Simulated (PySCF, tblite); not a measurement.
# C₂H₄: changes of charge, electronic excitations, EPR parameters

Wanted: changes of charge, electronic excitations, EPR parameters for C₂H₄ (`C=C`).

Computed with tblite 0.8.0 and PySCF 2.14.0 and routines of our own; the level stands in each step. Atoms count from 0.

**Measured values to compare with.**

Ethylene is a planar molecule of D₂h symmetry, its two CH₂ groups joined by a σ and a π bond, and the spin–spin couplings map this framework. They were measured by ¹³C NMR on gaseous, doubly enriched ¹³C₂H₄ at room temperature and extrapolated to zero density. The one-bond couplings are ¹J(C,C) = 67.92 ± 0.02 Hz and ¹J(C,H) = 156.03 ± 0.02 Hz, and ²J(C,H) is −2.55 Hz [1]. Between protons the coupling is 2.53 Hz within a CH₂ group, 11.81 Hz cis and 19.18 Hz trans across the double bond, each ± 0.02 Hz [1]. The absolute shieldings of the isolated molecule, referenced to external liquid TMS, are 64.367 ± 0.003 ppm for ¹³C and 25.462 ± 0.002 ppm for ¹H [1].

The molecular symmetry divides the vibrations into infrared-active and infrared-inactive sets. Gas-phase fundamentals quoted from earlier work include the active modes ν₇ (CH₂ wag) at 949.3, ν₁₂ (CH₂ scissoring) at 1443.5, ν₁₁ (CH stretch) at 2988.7 and ν₉ (CH stretch) at 3105.5 cm⁻¹, and the inactive ν₈ at 943 and ν₃ (scissoring) at 1342 cm⁻¹ [4]. Anharmonicity is decisive for the CH stretches, whose harmonic wavenumbers lie higher by roughly 150 cm⁻¹.

Condensed surroundings move these bands unevenly. For ethylene held in a type I clathrate hydrate at 6 K, tentative assignments put ν₇ at 949.54, a component of ν₁₂ at 1434.79, ν₁₁ at 2974.33 and ν₉ at 3090.16 cm⁻¹ [4]. The wag is thus almost unmoved, while the CH stretches fall by 14–15 cm⁻¹. Bands tentatively given to ν₈ (937.25), ν₄ (1023.79), ν₆ (1222.66) and ν₃ (1338.13 cm⁻¹) also appear there [4], presumably because the water cage lowers the symmetry. Ethylene formed by adding hydrogen atoms to C₂H₂ ice at 10 K shows ν₇ at 956 and ν₁₂ at 1437 cm⁻¹ in reflection–absorption spectra [3]; the wag is here about 7 cm⁻¹ above its gas value.

Ethylene gas flowing in argon over activated carbon gave bands at 950, 1420, 2970 and 3129 cm⁻¹ [5]. The first agrees with ν₇. The others lie 19–24 cm⁻¹ from the nearest infrared-active gas-phase fundamentals listed here, possibly because they mark maxima of rotational envelopes, and are doubtful as band origins.

The π electrons give rise to the first strong absorption in the vacuum ultraviolet. At 1 mbar, ethylene gas shows a doublet with peaks at 172.8 and 174.1 nm [6], or 7.1–7.2 eV. The peaks stand on a continuum, and added argon shifts them to the red [6]. They fall where the π→3s Rydberg transition is known to begin, overlapping the broad π→π* band, so neither is a vertical π→π* energy.

Although it has no dipole moment, the neutral molecule binds a positron: resonant annihilation in low-pressure gas gives a binding energy of 20 ± 10 meV, the wide error bar reflecting additional uncertainties in the measurement [2].

Sources

[1] "Gas-Phase Studies of NMR Shielding and Indirect Spin–Spin Coupling in 13C-Enriched Ethane and Ethylene" (2024, doi:10.3390/molecules29184460)
[2] "Effect of chlorination on positron binding to hydrocarbons: experiment and theory" (2021, arXiv:2104.05338)
[3] "Formation of complex molecules in translucent clouds: Acetaldehyde, vinyl alcohol, ketene, and ethanol via nonenergetic processing of C2H2 ice" (2020, arXiv:2002.06971)
[4] "Infrared spectroscopy of clathrate hydrates for planetary science: the ethylene case" (2021, arXiv:2104.07107)
[5] "Ethylene Elimination Using Activated Carbons Obtained from Baru (Dipteryx alata vog.) Waste and Impregnated with Copper Oxide" (2024, doi:10.3390/molecules29122717)
[6] "Absorption spectroscopy of xenon and ethylene-noble gas mixtures at high pressure: Towards Bose-Einstein condensation of vacuum ultraviolet photons" (2016, arXiv:1608.00502)

Compared below:

NIST CCCBDB values in ase.data.cccbdb_ip reports, for the gas of C2H4: ionisation energy 10.68 eV (vertical); ionisation energy 10.51 eV (adiabatic).

The runs below are set against these values where they give the same quantity.

## 1. The starting structure

6 atoms, charge 0, multiplicity 1; geometry from: start built from the parent or by distance geometry.

## 2. Optimising the geometry with GFN2-xTB

What the job is given:

```
{"job": {"kind": "relax", "xc": "GFN2-xTB", "basis": "xTB"}, "charge": 0, "multiplicity": 1}
C     -0.652200    -0.060700    -0.012400
C      0.647500     0.036200    -0.020200
H     -1.213300     0.851800     0.142200
H     -1.188200    -0.981900    -0.175700
H      1.284900    -0.831700    -0.122800
H      1.127600     0.990200     0.145700
```

Command:

```sh
$ OMP_NUM_THREADS=1 python redox_run.py task.json out
```

One launch serves the whole session: the jobs run in the order shown.

The program printed:

```text
step      E/eV     max force
  0    -170.61730    1.004
  1    -170.62260    0.940
  2    -170.63184    0.367
  3    -170.63840    0.251
  4    -170.64441    0.347
  5    -170.64641    0.160
  6    -170.64725    0.098
  7    -170.64811    0.148
  8    -170.64884    0.149
  9    -170.64919    0.074
 10    -170.64934    0.047
 11    -170.64947    0.062
 12    -170.64960    0.075
 13    -170.64967    0.042
 14    -170.64969    0.010
```

Step by step:

```csv
step,energy from step 0 (eV),largest force (eV/Å)
0,0.0000,1.0041
1,-0.0053,0.9400
2,-0.0145,0.3669
3,-0.0211,0.2510
4,-0.0271,0.3467
5,-0.0291,0.1603
6,-0.0300,0.0982
7,-0.0308,0.1484
8,-0.0315,0.1494
9,-0.0319,0.0741
10,-0.0320,0.0469
11,-0.0322,0.0620
12,-0.0323,0.0755
13,-0.0324,0.0422
14,-0.0324,0.0100
```

Close pairs (by a distance rule), those that changed most:

```csv
bond,before (Å),after (Å),change (Å)
C0–C1,1.303,1.316,+0.013
C0–H2,1.082,1.078,-0.004
C1–H4,1.082,1.078,-0.004
C1–H5,1.081,1.078,-0.003
C0–H3,1.078,1.078,-0.000
```

The next job starts from the end point, and lists it.

## 3. Harmonic vibrations with GFN2-xTB

What the job is given:

```
{"job": {"kind": "ir", "xc": "GFN2-xTB", "basis": "xTB"}, "charge": 0, "multiplicity": 1}
C     -0.656034    -0.037077    -0.013468
C      0.657990     0.038346    -0.001563
H     -1.278951     0.831379     0.126291
H     -1.173349    -0.970963    -0.161837
H      1.281457    -0.829644    -0.141361
H      1.175132     0.971940     0.148789
```

The program printed:

```text
mode    cm-1     km/mol
  1     841.4      3.68
  2     872.3      0.00
  3    1021.6     40.65
  4    1035.5      0.00
  5    1183.6      0.00
  6    1394.2      0.00
  7    1420.1      0.17
  8    1706.0      0.00
  9    3096.2      6.72
 10    3097.1     38.62
 11    3104.3      0.01
 12    3128.9     92.69
ZPE 130.998  H(298)-E 141.512  G(298)-E 76.221 kJ/mol  S 218.99 J/(mol K)
```

The strongest bands and the atoms that carry them (share of the mass-weighted mode):

```csv
cm⁻¹,km/mol,atoms
841,3.7,"H4 24 %, H5 24 %, H3 24 %, H2 24 %"
1022,40.6,"H3 21 %, H5 21 %, H2 21 %, H4 21 %"
1420,0.2,"H5 22 %, H4 22 %, H2 22 %, H3 22 %"
3096,6.7,"H2 41 %, H3 40 %"
3097,38.6,"H4 41 %, H5 40 %"
3129,92.7,"H5 23 %, H4 23 %, H3 22 %, H2 22 %"
```

## 4. Relaxing the molecule at PBE0-D3(BJ)/ma-def2-SVP

Settings changed since step 3:

```diff
@@ -1,2 +1,2 @@
-{"job": {"kind": "ir", "xc": "GFN2-xTB", "basis": "xTB"}, "charge": 0, "multiplicity": 1}
+{"job": {"xc": "PBE0", "basis": "ma-def2-SVP", "d3": "d3bj", "grid": 1, "kind": "geom"}, "charge": 0, "multiplicity": 1}
 C     -0.656034    -0.037077    -0.013468
```

The program printed:

```text
step   0  E = -78.42868894  max force = 0.010818
step   1  E = -78.42974532  max force = 0.001993
step   2  E = -78.42974849  max force = 0.000103
optimisation converged
```

Wall time 2.7 s (1 thread of Arm Neoverse V1, shared host).

Relaxation path:

```csv
step,energy from step 0 (eV),largest force component (eV/Å)
0,0.0000,0.5563
1,-0.0287,0.1025
2,-0.0288,0.0053
```

Distances of close pairs at the start and the end, largest changes first:

```csv
bond,before (Å),after (Å),change (Å)
C1–H5,1.078,1.094,+0.017
C1–H4,1.078,1.094,+0.016
C0–H2,1.078,1.094,+0.016
C0–H3,1.078,1.094,+0.016
C0–C1,1.316,1.332,+0.016
```

The final coordinates are the input of the step that follows.

```csv
at the end point,value
point group (found at 0.08 Å tolerance),D2h
"rotational constants (GHz, main isotopes)","144.6, 29.980, 24.830"
dipole moment (D),0.00
```

## 5. Harmonic vibrations (C2H4): PBE0-D3(BJ)/ma-def2-SVP

What the job is given:

```
{"job": {"xc": "PBE0", "basis": "ma-def2-SVP", "d3": "d3bj", "grid": 2, "kind": "hessian"}, "charge": 0, "multiplicity": 1}
C     -0.663963    -0.037733    -0.013753
C      0.666076     0.038875    -0.000589
H     -1.292010     0.847236     0.127247
H     -1.183374    -0.988809    -0.165929
H      1.294139    -0.846088    -0.141551
H      1.185467     0.989953     0.151633
```

The program printed:

```text
coarse grid: 4656 points
cycle   1  E = -78.4023317356  dE = -2.574e-02  |g| = 2.269e-01  |ddm| = 2.301e+00
cycle   2  E = -78.4023315749  dE =  1.607e-07  |g| = 2.322e-01  |ddm| = 4.245e-01
cycle   3  E = -78.4176175805  dE = -1.529e-02  |g| = 3.714e-03  |ddm| = 2.101e-01
cycle   4  E = -78.4176228826  dE = -5.302e-06  |g| = 6.668e-04  |ddm| = 5.945e-03
final grid: 43904 points
cycle   5  E = -78.4297564945  dE = -7.760e-06  |g| = 4.146e-03  |ddm| = 1.426e-02
cycle   6  E = -78.4297563027  dE =  1.918e-07  |g| = 4.265e-03  |ddm| = 7.503e-03
cycle   7  E = -78.4297614297  dE = -5.127e-06  |g| = 3.338e-05  |ddm| = 3.816e-03
cycle   8  E = -78.4297614300  dE = -3.563e-10  |g| = 8.243e-06  |ddm| = 7.415e-05
cycle   9  E = -78.4297614301  dE = -1.899e-11  |g| = 1.324e-06  |ddm| = 1.404e-05
converged SCF energy = -78.4297614301

mode    cm-1
  1     820.8
  2     967.3
  3     974.1
  4    1053.5
  5    1216.2
  6    1362.0
  7    1438.4
  8    1707.7
  9    3151.3
 10    3170.7
 11    3247.9
 12    3270.1
ZPE 133.863  H(298)-E 144.350  G(298)-E 78.988 kJ/mol  S 219.23 J/(mol K)
```

It took 18 s on 1 thread of Arm Neoverse V1, shared host; peak memory 0.68 GiB.

Zero-point energy 133.86 kJ/mol (xTB gave 131.00).

## 6. Single point (C₂H₄): wB97X-D3(BJ)/ma-def2-TZVP

Geometry: PBE0-D3(BJ)/ma-def2-SVP.

What the job is given:

```
{"job": {"kind": "sp", "xc": "wB97X", "basis": "ma-def2-TZVP", "d3": "d3bj", "grid": 2}, "charge": 0, "multiplicity": 1}
C     -0.663963    -0.037733    -0.013753
C      0.666076     0.038875    -0.000589
H     -1.292010     0.847236     0.127247
H     -1.183374    -0.988809    -0.165929
H      1.294139    -0.846088    -0.141551
H      1.185467     0.989953     0.151633
```

The program printed:

```text
coarse grid: 4656 points
cycle   1  E = -78.6572007163  dE =  1.244e-02  |g| = 1.553e-01  |ddm| = 1.531e+00
cycle   2  E = -78.6632079803  dE = -6.007e-03  |g| = 7.304e-02  |ddm| = 1.511e-01
cycle   3  E = -78.6644904487  dE = -1.282e-03  |g| = 1.700e-02  |ddm| = 5.172e-02
cycle   4  E = -78.6645868469  dE = -9.640e-05  |g| = 1.911e-03  |ddm| = 1.677e-02
cycle   5  E = -78.6645890771  dE = -2.230e-06  |g| = 4.093e-04  |ddm| = 3.073e-03
final grid: 43904 points
cycle   6  E = -78.6579867941  dE = -1.426e-05  |g| = 1.602e-03  |ddm| = 1.626e-02
cycle   7  E = -78.6579872399  dE = -4.458e-07  |g| = 9.162e-04  |ddm| = 1.919e-03
cycle   8  E = -78.6579874329  dE = -1.930e-07  |g| = 9.280e-05  |ddm| = 5.638e-04
cycle   9  E = -78.6579874363  dE = -3.438e-09  |g| = 1.355e-05  |ddm| = 1.769e-04
converged SCF energy = -78.6579874363
```

Run time: 1.2 s. Hardware: 1 thread of Arm Neoverse V1, shared host.

## 7. Single point (C₂H₄+ (doublet)): wB97X-D3(BJ)/ma-def2-TZVP

Geometry: PBE0-D3(BJ)/ma-def2-SVP, that of another charge or spin state.

What the job is given:

```
{"job": {"kind": "sp", "xc": "wB97X", "basis": "ma-def2-TZVP", "d3": "d3bj", "grid": 2}, "charge": 1, "multiplicity": 2}
C     -0.663963    -0.037733    -0.013753
C      0.666076     0.038875    -0.000589
H     -1.292010     0.847236     0.127247
H     -1.183374    -0.988809    -0.165929
H      1.294139    -0.846088    -0.141551
H      1.185467     0.989953     0.151633
```

The program printed:

```text
final grid: 43904 points
cycle   1  E = -78.2586309299  dE = -3.853e-02  |g| = 1.601e-01  |ddm| = 2.788e-01
cycle   2  E = -78.2671716354  dE = -8.541e-03  |g| = 7.974e-02  |ddm| = 1.408e-01
cycle   3  E = -78.2701688518  dE = -2.997e-03  |g| = 2.986e-03  |ddm| = 4.768e-02
cycle   4  E = -78.2701787418  dE = -9.890e-06  |g| = 6.358e-04  |ddm| = 6.545e-03
cycle   5  E = -78.2701793775  dE = -6.357e-07  |g| = 1.594e-04  |ddm| = 1.122e-03
cycle   6  E = -78.2701794175  dE = -4.004e-08  |g| = 2.608e-05  |ddm| = 3.341e-04
cycle   7  E = -78.2701794185  dE = -9.931e-10  |g| = 4.931e-06  |ddm| = 4.723e-05
converged SCF energy = -78.2701794185
```

Wall time 1.9 s (1 thread of Arm Neoverse V1, shared host).

## 8. Geometry optimisation with GFN2-xTB

This step treats C₂H₄+ (doublet), labelled `[CH2][CH2+]` (the label fixes atoms and charge, not where charge and spin sit).

What the job is given:

```
{"job": {"kind": "relax", "xc": "GFN2-xTB", "basis": "xTB"}, "charge": 1, "multiplicity": 2}
C     -0.647700    -0.043900    -0.019000
C      0.655300     0.047500    -0.023600
H     -1.274600     0.839600     0.130400
H     -1.185900    -0.974200    -0.186500
H      1.290900    -0.849900    -0.130200
H      1.174500     0.988200     0.142900
```

The program printed:

```text
step      E/eV     max force
  0    -155.31766    2.148
  1    -155.31776    2.865
  2    -155.37015    0.462
  3    -155.38341    0.416
  4    -155.44179    0.467
  5    -155.44512    0.184
  6    -155.44737    0.184
  7    -155.45002    0.332
  8    -155.45528    0.488
  9    -155.46304    0.618
 10    -155.47553    0.705
 11    -155.50174    0.763
 12    -155.53884    0.952
 13    -155.55529    0.831
 14    -155.56694    0.322
 15    -155.56919    0.125
 16    -155.56988    0.104
 17    -155.57023    0.087
 18    -155.57038    0.039
 19    -155.57046    0.034
 20    -155.57055    0.058
 21    -155.57061    0.043
 22    -155.57063    0.019
 23    -155.57064    0.010
```

Step by step:

```csv
step,energy from step 0 (eV),largest force (eV/Å)
0,0.0000,2.1481
1,-0.0001,2.8652
2,-0.0525,0.4619
3,-0.0658,0.4161
4,-0.1241,0.4668
5,-0.1275,0.1845
6,-0.1297,0.1842
7,-0.1324,0.3318
8,-0.1376,0.4877
9,-0.1454,0.6180
10,-0.1579,0.7055
11,-0.1841,0.7630
12,-0.2212,0.9517
13,-0.2376,0.8310
14,-0.2493,0.3221
15,-0.2515,0.1251
16,-0.2522,0.1044
17,-0.2526,0.0868
18,-0.2527,0.0392
19,-0.2528,0.0340
20,-0.2529,0.0576
21,-0.2529,0.0431
22,-0.2530,0.0190
23,-0.2530,0.0103
```

Distances of close pairs at the start and the end, largest changes first:

```csv
bond,before (Å),after (Å),change (Å)
C1–H5,1.087,1.097,+0.010
C0–H3,1.088,1.097,+0.009
C1–H4,1.105,1.097,-0.008
C0–H2,1.094,1.097,+0.003
C0–C1,1.306,1.307,+0.001
```

The next job starts from the end point, and lists it.

## 9. Vibrational analysis with GFN2-xTB

What the job is given:

```
{"job": {"kind": "ir", "xc": "GFN2-xTB", "basis": "xTB"}, "charge": 1, "multiplicity": 2}
C     -0.650758    -0.034588    -0.020984
C      0.654020     0.039312    -0.006745
H     -1.331429     0.744459     0.344131
H     -1.226306    -0.887427    -0.402080
H      1.330044    -0.818871     0.093799
H      1.237009     0.964530    -0.094212
```

The program printed:

```text
mode    cm-1     km/mol
  1     646.1    102.75
  2     777.8    121.65
  3     798.4      0.01
  4     835.3      4.77
  5     960.9    124.54
  6    1173.1    298.25
  7    1180.6      0.10
  8    1573.4      0.00
  9    2831.0     17.41
 10    2856.6    319.41
 11    2877.8    274.79
 12    2911.8      0.07
ZPE 116.174  H(298)-E 127.277  G(298)-E 59.489 kJ/mol  S 227.36 J/(mol K)
```

The strongest bands and the atoms that carry them (share of the mass-weighted mode):

```csv
cm⁻¹,km/mol,atoms
646,102.8,"H5 23 %, H4 23 %, H2 23 %, H3 23 %"
778,121.7,"H3 19 %, H2 19 %, H5 18 %, H4 18 %"
835,4.8,"C1 19 %, C0 19 %, H3 16 %, H4 16 %"
961,124.5,"H2 18 %, H5 18 %, H3 18 %, H4 18 %"
1173,298.2,"H3 23 %, H2 23 %, H4 22 %, H5 22 %"
2831,17.4,"H3 24 %, H4 23 %, H5 23 %, H2 22 %"
2857,319.4,"H3 24 %, H5 23 %, H4 22 %, H2 21 %"
2878,274.8,"H2 26 %, H4 23 %, H3 23 %, H5 23 %"
```

## 10. Optimising the geometry at PBE0-D3(BJ)/ma-def2-SVP

This step treats C₂H₄+ (doublet), labelled `[CH2][CH2+]` (the label fixes atoms and charge, not where charge and spin sit).

Settings changed since step 9:

```diff
@@ -1,2 +1,2 @@
-{"job": {"kind": "ir", "xc": "GFN2-xTB", "basis": "xTB"}, "charge": 1, "multiplicity": 2}
+{"job": {"xc": "PBE0", "basis": "ma-def2-SVP", "d3": "d3bj", "grid": 1, "kind": "geom"}, "charge": 1, "multiplicity": 2}
 C     -0.650758    -0.034588    -0.020984
```

The program printed:

```text
step   0  E = -78.04299420  max force = 0.085009
step   1  E = -78.04811142  max force = 0.021418
step   2  E = -78.05072976  max force = 0.002063
step   3  E = -78.05090909  max force = 0.003303
step   4  E = -78.05094299  max force = 0.001292
step   5  E = -78.05094564  max force = 0.000135
optimisation converged
```

Wall time 5.2 s (1 thread of Arm Neoverse V1, shared host).

The steps of the relaxation:

```csv
step,energy from step 0 (eV),largest force component (eV/Å)
0,0.0000,4.3713
1,-0.1392,1.1014
2,-0.2105,0.1061
3,-0.2154,0.1698
4,-0.2163,0.0664
5,-0.2164,0.0069
```

Distances of close pairs at the start and the end, largest changes first:

```csv
bond,before (Å),after (Å),change (Å)
C0–C1,1.307,1.391,+0.085
C0–H2,1.097,1.102,+0.005
C1–H5,1.097,1.102,+0.005
C1–H4,1.097,1.102,+0.005
C0–H3,1.097,1.102,+0.004
```

The final coordinates are the input of the step that follows.

```csv
at the end point,value
point group (found at 0.08 Å tolerance),D2
"rotational constants (GHz, main isotopes)","141.2, 27.607, 23.570"
⟨S²⟩,0.755
```

(Part 1 of 4 ends here.)
